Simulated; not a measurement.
# CH₃+ (triplet): one geometry, many settings at scale of all distances = 1.500

Aim: run CH₃+ (triplet) at one geometry under a spread of methods and options, and see what each costs and gives.

Method: the settings change from run to run; program: unnamed code, Gaussian basis.

11 further runs of the same task are left out: 9 that didn't finish, 2 set aside as unsound or not needed. Runs told in other sessions of the task aren't counted.

## (1) The geometry

The geometry derives from a PBE0/def2-TZVP stationary point (not a proven minimum). All distances are scaled together.

4 atoms, charge 1, spin multiplicity 3.

Atoms are counted from 1 here; the program's logs count them from 0.

No contacts short enough for the rule that draws bonds.

## (2) NEVPT4(SD)(2,7)/6-31G*

File in.yaml:

```yaml
crystal:
  periodic: [false, false, false]
  atoms:
    - {symbol: C, position_ang: [0.000000, 0.000000, 0.082176]}
    - {symbol: H, position_ang: [0.000000, 1.025188, -1.342877]}
    - {symbol: H, position_ang: [0.000000, 0.000000, 1.706544]}
    - {symbol: H, position_ang: [0.000000, -1.025188, -1.342877]}
basis:
  gaussian: {orbitals: "6-31G*"}
total_charge: 1
magnetization: {spin_polarized: false, initial_magnetization: 2}
hamiltonian: {pseudopotentials: {relativity: scalar}}
correlation: {method: fic_nevpt4_sd, electrons: outside_noble_gas, active_space: {window: {electrons: 2, orbitals: 7}, states: [{multiplicity: 3, weights: [0.5, 0.5, 1]}], root: 2}}
```

Launch:

```bash
$ dft run in.yaml --threads 1 --pin off --events-out ev --progress --plain --max-ram 2393MiB
```

Log:

```text
Functional definition: HF
  name "HF"
  cite "Fock, Z. Phys. 61, 126 (1930) doi:10.1007/BF01340294"
  parent pbe
  exchange = exact_x
  correlation = 0
399 factors; integrals over basis functions are off by at most 9.8e-8 eV
mean field evaluation 1: about -1056.6066 eV, gradient 1.7e1 eV
mean field evaluation 2: about -1056.6066 eV, gradient 1.7e1 eV
mean field evaluation 4: about -1057.8627 eV, gradient 1.2e0 eV
mean field evaluation 8: about -1057.8824 eV, gradient 6.3e-3 eV
mean field evaluation 16: about -1056.5612 eV, gradient 9.0e-2 eV
mean field evaluation 32: about -1056.5979 eV, gradient 8.8e-1 eV
mean field evaluation 64: about -1057.8461 eV, gradient 4.2e-1 eV
mean field evaluation 96: about -1056.3669 eV, gradient 2.9e0 eV
mean field -1057.88240156 eV, -38.8764611989 hartree, gradient 2.7e-6 eV, S^2 2.000000; 11 other end points of the search recorded, 0 dependent functions left out
reference -1057.88240156 eV, -38.8764611989 hartree; 5, 3 occupied and 16, 18 virtual orbitals, 399 factors
state -1057.81377462 eV, -38.8739392054 hartree
state -1056.42337189 eV, -38.8228428476 hartree
state -1055.44122157 eV, -38.7867494891 hartree
state -1057.81377462 eV, -38.8739392054 hartree; corrected -1061.79106730 eV, -39.0201020154 hartree
state -1056.42337189 eV, -38.8228428476 hartree; corrected -1060.60073866 eV, -38.9763582446 hartree
state -1055.44122157 eV, -38.7867494891 hartree; corrected -1059.55233002 eV, -38.9378299380 hartree
Total energy: -1059.55233002 eV, -38.9378299380 hartree
Relativity: scalar
```

Run time: 1.5 s. Hardware: 1 thread of Arm Neoverse V1, shared host.


## (3) MRCISD+Q(2,5)/6-31G

File in.yaml:

```yaml
crystal:
  periodic: [false, false, false]
  atoms:
    - {symbol: C, position_ang: [0.000000, 0.000000, 0.082176]}
    - {symbol: H, position_ang: [0.000000, 1.025188, -1.342877]}
    - {symbol: H, position_ang: [0.000000, 0.000000, 1.706544]}
    - {symbol: H, position_ang: [0.000000, -1.025188, -1.342877]}
basis:
  gaussian: {orbitals: 6-31G}
total_charge: 1
magnetization: {spin_polarized: false, initial_magnetization: 2}
correlation: {method: fic_mrcisd_q, electrons: outside_noble_gas, active_space: {window: {electrons: 2, orbitals: 5}}}
accuracy: high
```

Launched as before.

Log, cut to the lines that bear on the results:

```text
Functional definition: HF
  name "HF"
  cite "Fock, Z. Phys. 61, 126 (1930) doi:10.1007/BF01340294"
  parent pbe
[...]
352 factors; integrals over basis functions are off by at most 1.1e-8 eV
[...]
mean field -1057.38440511 eV, -38.8581601668 hartree, gradient 2.9e-8 eV, S^2 2.000000; 9 other end points of the search recorded, 0 dependent functions left out
reference -1057.38440511 eV, -38.8581601668 hartree; 5, 3 occupied and 10, 12 virtual orbitals, 352 factors
state -1057.48973761 eV, -38.8620310648 hartree
contracted CI cycle   1: correlation 0.00000000 eV, 0.0000000000 hartree, residual 1.01e1 eV
contracted CI cycle   2: correlation -2.56254915 eV, -0.0941719441 hartree, residual 3.38e0 eV
contracted CI cycle   3: correlation -2.95431124 eV, -0.1085689357 hartree, residual 1.23e0 eV
contracted CI cycle   4: correlation -2.99370850 eV, -0.1100167581 hartree, residual 3.90e-1 eV
[...]
contracted CI cycle   9: correlation -2.99948035 eV, -0.1102288697 hartree, residual 2.36e-3 eV
contracted CI cycle  10: correlation -2.99948050 eV, -0.1102288754 hartree, residual 7.51e-4 eV
contracted CI cycle  11: correlation -2.99948052 eV, -0.1102288760 hartree, residual 2.45e-4 eV
contracted CI cycle  12: correlation -2.99948052 eV, -0.1102288761 hartree, residual 7.13e-5 eV
contracted CI cycle  13: correlation -2.99948052 eV, -0.1102288761 hartree, residual 2.32e-5 eV
contracted CI cycle  14: correlation -2.99948052 eV, -0.1102288761 hartree, residual 7.36e-6 eV
contracted CI cycle  15: correlation -2.99948052 eV, -0.1102288761 hartree, residual 2.65e-6 eV
contracted CI cycle  16: correlation -2.99948052 eV, -0.1102288761 hartree, residual 9.82e-7 eV
contracted CI cycle  17: correlation -2.99948052 eV, -0.1102288761 hartree, residual 3.61e-7 eV
state -1057.48973761 eV, -38.8620310648 hartree; corrected -1060.91898508 eV, -38.9880535848 hartree
WARN: 1 active orbitals are nearly empty or full. The corrections depend on them more than the energy does, and are more stable in an active space without them
Total energy: -1060.91898508 eV, -38.9880535848 hartree
```

It took 1 s on 1 thread of Arm Neoverse V1, shared host.

From the report: 8 determinants; active occupations 1.00, 1.00, 0.00, 0.00, 0.00. The report marks this result as in doubt.

## (4) CCSD(T) on UHF/aug-cc-pVDZ

File in.yaml:

```yaml
crystal:
  periodic: [false, false, false]
  atoms:
    - {symbol: C, position_ang: [0.000000, 0.000000, 0.082176]}
    - {symbol: H, position_ang: [0.000000, 1.025188, -1.342877]}
    - {symbol: H, position_ang: [0.000000, 0.000000, 1.706544]}
    - {symbol: H, position_ang: [0.000000, -1.025188, -1.342877]}
basis:
  gaussian: {orbitals: aug-cc-pVDZ, fitting: {mean_field: def2-universal-jkfit}}
total_charge: 1
magnetization: {spin_polarized: true, initial_magnetization: 2}
correlation: {method: ccsd_t, electrons: all, diis_vectors: 12}
accuracy: high
```

Launched as before.

Log, cut to the lines that bear on the results:

```text
Functional definition: HF
  name "HF"
  cite "Fock, Z. Phys. 61, 126 (1930) doi:10.1007/BF01340294"
  parent pbe
[...]
129 factors; integrals over basis functions are off by at most 5.3e-1 eV
[...]
mean field -1058.70399797 eV, -38.9066543099 hartree, gradient 9.6e-9 eV, S^2 2.464428; 6 other end points of the search recorded, 0 dependent functions left out
determinant -1058.70399797 eV, -38.9066543099 hartree, with singles and doubles -1062.38829458 eV, -39.0420497132 hartree
determinant -1057.03331402 eV, -38.8452578075 hartree, with singles and doubles -1061.07378347 eV, -38.9937423208 hartree
reference -1058.70399797 eV, -38.9066543099 hartree; 5, 3 occupied and 45, 47 virtual orbitals, 129 factors
second order -2.46020936 eV of doubles, -0.00000000 eV of singles
cycle   1  -3.67254482 eV  change   -1.5e-1 eV  update   2.4e-2
[...]
cycle  24  -3.70932323 eV  change   3.9e-10 eV  update  3.2e-10
perturbative correction -0.15805161 eV, -0.0058082896 hartree
Total energy: -1062.57137280 eV, -39.0487777138 hartree
```

It took 1.9 s on 1 thread of Arm Neoverse V1, shared host.

From the report: ⟨S²⟩ of the determinant 2.464 (pure triplet: 2.00); correlation -3.8674 eV; T1 0.077; largest double amplitude 0.12.

## (5) MP2 on ROHF/def2-SVP

File in.yaml:

```yaml
crystal:
  periodic: [false, false, false]
  atoms:
    - {symbol: C, position_ang: [0.000000, 0.000000, 0.082176]}
    - {symbol: H, position_ang: [0.000000, 1.025188, -1.342877]}
    - {symbol: H, position_ang: [0.000000, 0.000000, 1.706544]}
    - {symbol: H, position_ang: [0.000000, -1.025188, -1.342877]}
basis:
  gaussian: {orbitals: def2-SVP}
total_charge: 1
magnetization: {spin_polarized: false, initial_magnetization: 2}
correlation: {method: mp2, electrons: valence}
scf: {lower_state_search: off}
```

Launched as before.

Log, cut to the lines that bear on the results:

```text
Functional definition: HF
  name "HF"
  cite "Fock, Z. Phys. 61, 126 (1930) doi:10.1007/BF01340294"
  parent pbe
[...]
303 factors; integrals over basis functions are off by at most 1.5e-3 eV
[...]
mean field -1056.87782668 eV, -38.8395437528 hartree, gradient 1.0e-5 eV, S^2 2.000000; 0 other end points of the search recorded, 0 dependent functions left out
1 core orbitals not correlated: weight in the atoms' cores, before any rotation towards them, 1.000 or more for the frozen orbitals, at most 0.000 for the correlated occupied ones
reference -1056.87782668 eV, -38.8395437528 hartree; 4, 2 occupied and 24, 26 virtual orbitals, 303 factors
second order -3.13913177 eV of doubles, -0.11473607 eV of singles
Total energy: -1060.13169451 eV, -38.9591211902 hartree
Checks for a lower state left out: stability, starts, cluster_reference, orbital_swaps, neighbouring_geometries, increment
```

Wall time 0.09 s (1 thread of Arm Neoverse V1, shared host).

## (6) BCCD on ROHF/cc-pVDZ

in.yaml: that of step 5 with these lines changed.

```diff
@@ -8,6 +8,5 @@
 basis:
-  gaussian: {orbitals: def2-SVP}
+  gaussian: {orbitals: cc-pVDZ}
 total_charge: 1
 magnetization: {spin_polarized: false, initial_magnetization: 2}
-correlation: {method: mp2, electrons: valence}
-scf: {lower_state_search: off}
+correlation: {method: bccd, electrons: outside_noble_gas, diis_vectors: 1}
```

The command is unchanged.

Log, cut to the lines that bear on the results:

```text
Functional definition: HF
  name "HF"
  cite "Fock, Z. Phys. 61, 126 (1930) doi:10.1007/BF01340294"
  parent pbe
[...]
272 factors; integrals over basis functions are off by at most 9.5e-4 eV
[...]
mean field -1057.89627515 eV, -38.8769710441 hartree, gradient 2.9e-6 eV, S^2 2.000000; 14 other end points of the search recorded, 0 dependent functions left out
[...]
determinant -1057.89627515 eV, -38.8769710441 hartree, with singles and doubles -1062.21854005 eV, -39.0358113494 hartree
determinant -1056.50717780 eV, -38.8259226578 hartree, with singles and doubles -1060.82434598 eV, -38.9845756622 hartree
determinant -1055.37850395 eV, -38.7844446590 hartree, with singles and doubles -1059.81177882 eV, -38.9473645056 hartree
determinant -1054.88001334 eV, -38.7661254670 hartree, with singles and doubles -1059.84873100 eV, -38.9487224731 hartree
determinant -1054.58148604 eV, -38.7551547908 hartree, with singles and doubles -1059.54354271 eV, -38.9375070103 hartree
determinant -1054.38378587 eV, -38.7478894439 hartree, with singles and doubles -1059.00374590 eV, -38.9176698432 hartree
1 core orbitals not correlated: weight in the atoms' cores, before any rotation towards them, 1.000 or more for the frozen orbitals, at most 0.000 for the correlated occupied ones
reference -1057.89627515 eV, -38.8769710441 hartree; 4, 2 occupied and 24, 26 virtual orbitals, 272 factors
second order -3.22413101 eV of doubles, -0.11826356 eV of singles
cycle   1  -4.26974830 eV  change   -8.9e-2 eV  update   2.1e-2
[...]
cycle  21  -4.27450965 eV  change    5.7e-6 eV  update   5.8e-6
WARN: the results are in doubt because among natural orbitals full CI differs from the method by -0.105 eV
Total energy: -1062.17078480 eV, -39.0340563763 hartree
In doubt: among natural orbitals full CI differs from the method by -0.105 eV
```

Wall time 1.3 s (1 thread of Arm Neoverse V1, shared host).

From the report: correlation -4.2745 eV; largest double amplitude 0.13. The program marks this result as in doubt; its last lines say why.

## (7) The runs in one table

Where basis and cores are those of an earlier FCI/cc-pVDZ run (-1062.3808 eV), and the records show the same count of frozen orbitals and kind of state, the miss against it is given; a blank cell means that this couldn't be shown. † marks a result that the program doubts.

| level | correlated | functions | energy (eV) | from FCI (meV) | time |
| --- | --- | --- | --- | --- | --- |
| NEVPT4(SD)(2,7)/6-31G* (excited root 2 of an average, relativity set) | outside noble gas | 21 | -1059.5523 |  | 1.5 s |
| MRCISD+Q(2,5)/6-31G † | outside noble gas | 15 | -1060.9190 |  | 1 s |
| CCSD(T) on UHF/aug-cc-pVDZ | all | 50 | -1062.5714 |  | 1.9 s |
| MP2 on ROHF/def2-SVP | valence | 29 | -1060.1317 |  | 0.09 s |
| BCCD on ROHF/cc-pVDZ † | outside noble gas | 29 | -1062.1708 | 210.0 | 1.3 s |

## (8) What came out

| quantity | value |
| --- | --- |
| runs | 5 |
| quickest | MP2 on ROHF/def2-SVP, 0.09 s |
| slowest | CCSD(T) on UHF/aug-cc-pVDZ, 1.9 s |

In words: Total energies in different bases, with other cores or another treatment of relativity can't be set against each other. CCSD(T) on UHF/aug-cc-pVDZ took 21 times as long as MP2 on ROHF/def2-SVP; the jobs differ in more than the method.
